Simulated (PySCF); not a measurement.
# C2HN (SMILES [CH]C#N): levels of theory compared

We compute a comparison of 3 runs (U-r2SCAN/STO-3G, UPBE/STO-3G, NEVPT2(4,4)/STO-3G) of C2HN. 

The calculation is run with PySCF 2.14.0.

3 further runs of the same task are left out: 1 that didn't finish, 2 set aside as unsound or not needed.

## (1) Starting point

C2HN has 4 atoms, charge 0, and is taken as a triplet. As SMILES, `[CH]C#N`. The C1–C2 distance was set to 2.289 Å, away from the relaxed value. At this shape a bond of the SMILES string is far longer than usual.

Bond lengths: C2–N3 1.198 Å, C1–H4 1.050 Å. A long bond or contact: C1–C2 2.289 Å.

## (2) A single-point energy at U-r2SCAN/STO-3G (run 1)

Contents of job.py:

```python
from pyscf import gto, dft

molecule = gto.M(
    atom='C 1.413598 -0.887467 0.270179; C -0.512560 0.297740 -0.082980; N -1.523420 0.914290 -0.264090; H 2.334518 -1.378067 0.390809',
    verbose=3,
    charge=0,
    spin=2,
    max_memory=1860,
    basis='sto-3g',
)

ks = dft.UKS(molecule)
ks.xc = 'r2scan'
ks.conv_tol = 1e-10
ks.grids.level = 5
ks.kernel()
if not ks.converged:
    ks = ks.newton().run(ks.mo_coeff, ks.mo_occ)

e_final = ks.e_tot
print('Final energy', e_final)
```

Launch:

```
OMP_NUM_THREADS=1 python job.py
```

Standard output:

```text
WARN: HOMO -0.0921917900639567 >= LUMO -0.148809738702011

converged SCF energy = -129.469164170656  <S^2> = 2.3835885  2S+1 = 3.245667
Final energy -129.46916417065577
```

It took 8.4 s on 1 thread of Arm Neoverse V1, shared host; peak memory 0.2 GiB.

## (3) A single-point energy at UPBE/STO-3G (run 2)

Contents of calc.py:

```python
from pyscf import gto, dft

system = gto.M(
    atom='''
C      2.671313    -1.677070     0.510564
C     -0.968598     0.562647    -0.156809
N     -2.878847     1.727758    -0.499058
H      4.411600    -2.604169     0.738522
''',
    unit='bohr',
    spin=2,
    verbose=4,
    max_memory=1860,
    charge=0,
    basis='sto-3g',
)

calc0 = dft.UKS(system, xc='pbe')
calc0.conv_tol = 1e-10
calc0.grids.level = 5
calc0.kernel()
if not calc0.converged:
    calc0 = calc0.newton().run(calc0.mo_coeff, calc0.mo_occ)

e_final = calc0.e_tot
print('E = %.10f Eh' % e_final)
```

Launch:

```
OMP_NUM_THREADS=1 python calc.py
```

Standard output:

```text
PySCF version 2.14.0

[INPUT] num. atoms = 4
[INPUT] num. electrons = 20
[INPUT] charge = 0
[INPUT] spin (= nelec alpha-beta = 2S) = 2
[INPUT] symmetry False subgroup None
[INPUT] Mole.unit = bohr
[INPUT] Symbol           X                Y                Z      unit          X                Y                Z       unit  Magmom
[INPUT]  1 C      1.413597962834  -0.887467225118   0.270178833516 AA    2.671313000000  -1.677070000000   0.510564000000 Bohr   0.0
[INPUT]  2 C     -0.512559988143   0.297739970193  -0.082979749267 AA   -0.968598000000   0.562647000000  -0.156809000000 Bohr   0.0
[INPUT]  3 N     -1.523420226125   0.914290159585  -0.264090120527 AA   -2.878847000000   1.727758000000  -0.499058000000 Bohr   0.0
[INPUT]  4 H      2.334518183695  -1.378066888184   0.390809012163 AA    4.411600000000  -2.604169000000   0.738522000000 Bohr   0.0

nuclear repulsion = 38.0424831990301
number of shells = 10
number of NR pGTOs = 48
number of NR cGTOs = 16
basis = sto-3g
ecp = {}

[... 35 lines left out ...]
[... the frontier-level lines of each cycle are left out ...]
[... 3 lines left out ...]
[... 94 lines left out ...]
SCF not converged.
SCF energy = -129.361839874963 after 50 cycles  <S^2> = 2.1242796  2S+1 = 3.0817395
[... 26 lines left out ...]
becke partition: Becke, JCP 88, 2547 (1988); DOI:10.1063/1.454033
pruning grids: <function nwchem_prune>
grids dens level: 5
symmetrized grids: False
atomic radii adjust function: <function treutler_atomic_radii_adjust>
small_rho_cutoff = 0
******** <class 'pyscf.dft.uks.UKS'> Newton solver flags ********
SCF tol = 1e-10
conv_tol_grad = None
max. SCF cycles = 50
direct_scf = True
direct_scf_tol = 1e-13
max_cycle_inner = 12
max_stepsize = 0.05
ah_start_tol = 1e+09
ah_level_shift = 0
ah_conv_tol = 1e-12
ah_lindep = 1e-14
ah_start_cycle = 1
ah_max_cycle = 40
ah_grad_trust_region = 2.5
kf_interval = 4
kf_trust_region = 5
canonicalization = True
Set conv_tol_grad to 1e-05
Initial guess E= -129.361839874963  |g|= 4.03088e-05
macro= 0  E= -129.361839877373  delta_E= -2.41016e-09  |g|= 4.03088e-05  1 KF 3 JK
macro= 1  E= -129.361839877373  delta_E= -2.27374e-13  |g|= 1.49707e-06  1 KF 2 JK
Canonicalize SCF orbitals
macro X = 2  E=-129.361839877373  |g|= 1.49707e-06  total 3 KF 8 JK
converged SCF energy = -129.361839877373  <S^2> = 2.1242653  2S+1 = 3.0817302
E = -129.3618398774 Eh
```

Run time: 8.1 s. Hardware: 1 thread of Arm Neoverse V1, shared host; peak memory 0.38 GiB.

## (4) The energy at NEVPT2(4,4)/STO-3G (run 3)

Contents of input.py:

```python
import numpy
from pyscf import gto, scf, mp, mcscf, mrpt

mol = gto.M(
    atom='''
C      2.671313    -1.677070     0.510564
C     -0.968598     0.562647    -0.156809
N     -2.878847     1.727758    -0.499058
H      4.411600    -2.604169     0.738522
''',
    basis='sto-3g',
    unit='bohr',
    verbose=3,
    charge=0,
    max_memory=1860,
    spin=2,
)

mf = scf.ROHF(mol)
mf.conv_tol = 1e-10
mf.kernel()
if not mf.converged:
    mf = mf.newton().run(mf.mo_coeff, mf.mo_occ)

pt = mp.MP2(scf.addons.convert_to_uhf(mf)).run()
noons, natorbs = mcscf.addons.make_natural_orbitals(pt)
print('natural occupations', numpy.round(noons[:40], 4))
cas = mcscf.CASSCF(mf, 4, 4)
cas.fix_spin_(ss=2.0)
cas.natorb = True
cas.kernel(natorbs)
e_pt2 = mrpt.NEVPT(cas).kernel()
energy = cas.e_tot + e_pt2
print(f'total energy: {energy:.8f} hartree')
```

Launch:

```
OMP_NUM_THREADS=1 python input.py
```

Standard output:

```text
converged SCF energy = -128.767394005681
E(UMP2) = -128.951769649767  E_corr = -0.184375644085711
E(SCS-UMP2) = -128.951227230425  E_corr = -0.183833224744299
natural occupations [2.     2.     2.     1.9949 1.9908 1.9866 1.9748 1.9271 1.9266 1.0073
 1.0001 0.0767 0.0761 0.0196 0.0107 0.0088]
CASSCF energy = -128.810689880380
CASCI E = -128.810689880380  E(CI) = -3.62272775995891  S^2 = 2.0000000
Sr    (-1)',   E = -0.00244260562143
Si    (+1)',   E = -0.00596523211169
Sijrs (0)  ,   E = -0.06090853599191
Sijr  (+1) ,   E = -0.01043063730707
Srsi  (-1) ,   E = -0.00695641041947
Srs   (-2) ,   E = -0.00022251651175
Sij   (+2) ,   E = -0.00155442826253
Sir   (0)' ,   E = -0.04842374200172
Nevpt2 Energy = -0.136904108227586
total energy: -128.94759399 hartree
```

Run time: 1 s. Hardware: 1 thread of Arm Neoverse V1, shared host; peak memory 0.12 GiB.

## (5) The series

| run | level | integration grid | active selection | energy (Eh) | dipole moment (D) of the reference | HOMO energy (eV) | LUMO energy (eV) | wall time |
| --- | --- | --- | --- | --- | --- | --- | --- | --- |
| 1 | U-r2SCAN/STO-3G | 5 | – | -129.469164 | 2.43 | -4.49 | -3.50 | 8.4 s |
| 2 | UPBE/STO-3G | 5 | – | -129.361840 | 2.74 | -3.82 | -3.62 | 8.1 s |
| 3 | NEVPT2(4,4)/STO-3G | – | mp2 natural orbitals | -128.947594 | 5.02 | – | – | 1 s |

## (6) What came out

```
                                   quantity          value
                        run 3: total energy  -128.94759 Eh
run 3: dipole moment (Hartree–Fock density)         5.02 D
```

Totals of different functionals can't be ranked against each other. In runs 1, 2, 3 the basis is minimal, so the values are rough. Spin contamination of the reference: run 1 ⟨S²⟩ = 2.38, run 2 ⟨S²⟩ = 2.12. All runs together took 18 s, the longest 8.4 s.
